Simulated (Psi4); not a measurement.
# C3H8 (propane) at TPSSh/def2-SVP

Aim: the energy change on altering one bond length of C3H8 (propane) at TPSSh/def2-SVP, from 2 runs. 

The calculation is run with Psi4 1.11.

**The experiment to reproduce.**

NIST CCCBDB quotes, for the gas: dipole moment 0.08 D.

How close the calculation comes is told below.

## Step 1: Starting point

C3H8 has 11 atoms, charge 0, and is taken as a singlet. As SMILES, `CCC`. The shape is that of a PBE0-D4/def2-TZVP optimisation.

Bond lengths: C1–C2 1.519 Å, C2–C3 1.519 Å, C1–H4 1.094 Å, C1–H5 1.094 Å, C1–H6 1.093 Å, C2–H7 1.095 Å, C2–H8 1.095 Å, C3–H9 1.093 Å, C3–H10 1.094 Å, C3–H11 1.094 Å. Some angles: C1–C2–C3 112.7°, C1–C2–H7 109.5°, C1–C2–H8 109.5°, C3–C2–H7 109.5°, C3–C2–H8 109.5°, C2–C1–H4 111.1°, C2–C1–H5 111.1°, C2–C1–H6 111.7°, C2–C3–H9 111.7°, C2–C3–H10 111.0°.

## Step 2: Energy and forces at TPSSh/def2-SVP

File c3h8.inp:

```
memory 1600 mb

molecule {
  C     -0.832500     0.724300    -0.658500
  C     -0.124000     0.185100     0.572600
  C      0.924300    -0.861400     0.234500
  H     -1.340400    -0.077400    -1.202300
  H     -0.122300     1.189000    -1.348600
  H     -1.581700     1.475200    -0.396800
  H      0.347000     1.012100     1.114700
  H     -0.861000    -0.244700     1.259400
  H      1.423000    -1.237800     1.130800
  H      1.692700    -0.448800    -0.425700
  H      0.475000    -1.715700    -0.280200
  symmetry c1
  no_reorient
  no_com
}

set globals {
  puream true
  e_convergence 1e-09
  d_convergence 1e-08
  scf_type pk
  dft_radial_points 99
  dft_spherical_points 590
}

e, wfn = gradient("tpssh/def2-SVP", return_wfn=True)
oeprop(wfn, "DIPOLE", "WIBERG_LOWDIN_INDICES", "QUADRUPOLE", title="TPSSH")
```

Started as:

```sh
$ psi4 -i c3h8.inp -o c3h8.out -n 1
```

c3h8.out:

```text
[...]
  Running in c1 symmetry.
[...]
  Nuclear repulsion =   82.789000547304880
[...]
  Multiplicity = 1
[...]
  Nalpha       = 13
  Nbeta        = 13
[...]
    Number of basis functions: 82
[...]
   @RKS iter   1:  -118.67585391873058   -1.74719e-01   1.02131e-02 DIIS/ADIIS
[...]
   @RKS iter   9:  -119.06924386466095   -3.94493e-11   7.02745e-09 DIIS
[...]
  @RKS Final Energy:  -119.06924386466095
   => Energetics <=
    Nuclear Repulsion Energy =             82.7890005473048802
    One-Electron Energy =                -322.0191087002356767
    Two-Electron Energy =                 137.6111836049189776
    DFT Exchange-Correlation Energy =     -17.4503193166491180
    Empirical Dispersion Energy =           0.0000000000000000
    VV10 Nonlocal Energy =                  0.0000000000000000
    Total Energy =                       -119.0692438646609332
[...]
  -Total Gradient:
     Atom            X                  Y                   Z
    ------   -----------------  -----------------  -----------------
       1        0.000202848605    -0.000343468594    -0.000711220674
       2       -0.000300416111     0.000428522520     0.001281937373
       3        0.000092328308    -0.000154624093    -0.000768621828
       4        0.003002251798     0.004344782420     0.003164868469
       5       -0.003779155779    -0.002721414572     0.003955207290
       6        0.004304214257    -0.004289343890    -0.001344413040
       7       -0.002515904660    -0.004541227970    -0.003098803458
       8        0.004045852561     0.002281174063    -0.003896041935
       9       -0.002909692252     0.002222134927    -0.004993716580
      10       -0.004453478626    -0.002126027271     0.003615562892
      11        0.002311274644     0.004899310338     0.002794681407
[...]
 Multipole Moments:
 ------------------------------------------------------------------------------------
     Multipole            Electronic (a.u.)      Nuclear  (a.u.)        Total (a.u.)
 ------------------------------------------------------------------------------------
 L = 1.  Multiply by 2.5417464519 to convert [e a0] to [Debye]
 Dipole X            :          0.2994176           -0.3040569           -0.0046394
 Dipole Y            :         -0.4464514            0.4533453            0.0068939
 Dipole Z            :         -1.3826268            1.4038775            0.0212508
 Magnitude           :                                                    0.0228176
 L = 2.  Multiply by 1.3450342976 to convert [e a0^2] to [Debye ang]
 Quadrupole XX       :        -86.3335328           70.2339106          -16.0996221
 Quadrupole XY       :         49.1005675          -48.8588871            0.2416804
[...]
```

Wall time 31 s (1 thread of AMD EPYC 9R45 (Zen 5), shared host); peak memory 0.99 GiB.

## Step 3: The distorted shape at the same level

File job.inp:

```
memory 1600 mb

molecule {
  0 1
  C
  C 1 r2
  C 2 r3 1 a3
  H 1 r4 2 a4 3 d4
  H 1 r5 4 a5 2 d5
  H 1 r6 4 a6 5 d6
  H 2 r7 1 a7 4 d7
  H 2 r8 7 a8 3 d8
  H 3 r9 2 a9 8 d9
  H 3 r10 9 a10 2 d10
  H 3 r11 9 a11 10 d11

  r2 = 1.519314
  r3 = 1.519344
  a3 = 112.6986
  r4 = 1.093802
  a4 = 111.05526
  d4 = 59.74967
  r5 = 1.093878
  a5 = 107.40934
  d5 = 121.6069
  r6 = 1.9666
  a6 = 107.72339
  d6 = 115.78993
  r7 = 1.095282
  a7 = 109.48846
  d7 = -178.14341
  r8 = 1.095259
  a8 = 105.98003
  d8 = 117.98955
  r9 = 1.092581
  a9 = 111.69513
  d9 = -57.87864
  r10 = 1.093865
  a10 = 107.72405
  d10 = 122.20698
  r11 = 1.093899
  a11 = 107.7232
  d11 = 115.58275
  units angstrom
  symmetry c1
  no_reorient
  no_com
}

set puream true
set e_convergence 1e-09
set d_convergence 1e-08
set scf_type pk
set dft_radial_points 99
set dft_spherical_points 590

energy_value, wavefunction = gradient('tpssh/def2-SVP', return_wfn=True)
oeprop(wavefunction, 'MAYER_INDICES', 'DIPOLE', 'LOWDIN_CHARGES')
```

Started as:

```sh
$ psi4 -i job.inp -o job.out -n 1
```

job.out, cut to the lines that bear on the results:

```text
[...]
  Running in c1 symmetry.
[...]
  Nuclear repulsion =   80.637678701177663
[...]
  Multiplicity = 1
[...]
  Nalpha       = 13
  Nbeta        = 13
[...]
    Number of basis functions: 82
[...]
   @RKS iter   1:  -118.40624924355313   -1.07558e-01   1.11587e-02 ADIIS/DIIS
[...]
   @RKS iter  11:  -118.94748039652605   -7.70939e-11   8.32253e-09 DIIS
[...]
    Orbital Energies [Eh]
    ---------------------
    Doubly Occupied:
       1A    -10.170462     2A    -10.130635     3A    -10.127279
       4A     -0.764316     5A     -0.653161     6A     -0.565243
       7A     -0.451674     8A     -0.412508     9A     -0.378348
      10A     -0.377611    11A     -0.334551    12A     -0.321783
      13A     -0.259662
[...]
  @RKS Final Energy:  -118.94748039652605
   => Energetics <=
    Nuclear Repulsion Energy =             80.6376787011776628
    One-Electron Energy =                -317.3978264149196775
    Two-Electron Energy =                 135.1020941017950747
    DFT Exchange-Correlation Energy =     -17.2894267845791028
    Empirical Dispersion Energy =           0.0000000000000000
    VV10 Nonlocal Energy =                  0.0000000000000000
    Total Energy =                       -118.9474803965260463
[...]
  -Total Gradient:
     Atom            X                  Y                   Z
    ------   -----------------  -----------------  -----------------
       1       -0.000067720040    -0.035396900203     0.005392036615
       2       -0.000008500283    -0.018461883593     0.006555707847
       3        0.000014659567     0.004900394045     0.005142581088
       4        0.007302762944    -0.009897927868     0.007920285824
       5       -0.007270854052    -0.009915144188     0.007904526929
       6        0.000034596831     0.067899696763    -0.025707912957
       7       -0.004239912793    -0.002138379330    -0.001899666487
       8        0.004251164511    -0.002148582774    -0.001906058134
       9        0.000000862120    -0.001995002442    -0.005629427903
      10       -0.004806732016     0.003584096317     0.001116179973
      11        0.004789669837     0.003570731885     0.001111918933
[...]
```

Run time: 35 s. Hardware: 1 thread of AMD EPYC 9R45 (Zen 5), shared host; peak memory 0.98 GiB.

## Step 4: Results

Level: TPSSh/def2-SVP.

```
                                                         quantity          value
                                        first shape: total energy  -119.06924 Eh
                                       first shape: dipole moment         0.06 D
                                         first shape: HOMO energy       -8.44 eV
                                         first shape: LUMO energy        1.70 eV
                                       first shape: HOMO–LUMO gap       10.13 eV
                            first shape: largest force on an atom     0.320 eV/Å
                                    distorted shape: total energy  -118.94748 Eh
                                   distorted shape: dipole moment         1.47 D
                                     distorted shape: HOMO energy       -7.07 eV
                                     distorted shape: LUMO energy       -1.82 eV
                                   distorted shape: HOMO–LUMO gap        5.25 eV
                        distorted shape: largest force on an atom     3.733 eV/Å
energy change with the C1–H6 bond stretched from 1.093 to 1.967 Å       3.313 eV
```

In words: With the C1–H6 bond stretched from 1.093 to 1.967 Å the energy rises by 3.31 eV (320 kJ/mol). The first shape isn't relaxed at this level, so the change isn't measured from a minimum. A restricted reference can't describe the breaking bond well at this length. The largest force (first shape) is 0.32 eV/Å: the shape isn't a stationary point for this species at this level. Experiment gives 0.08 D for the dipole moment (NIST CCCBDB), so the computed value is 0.02 D (28 %) too low.
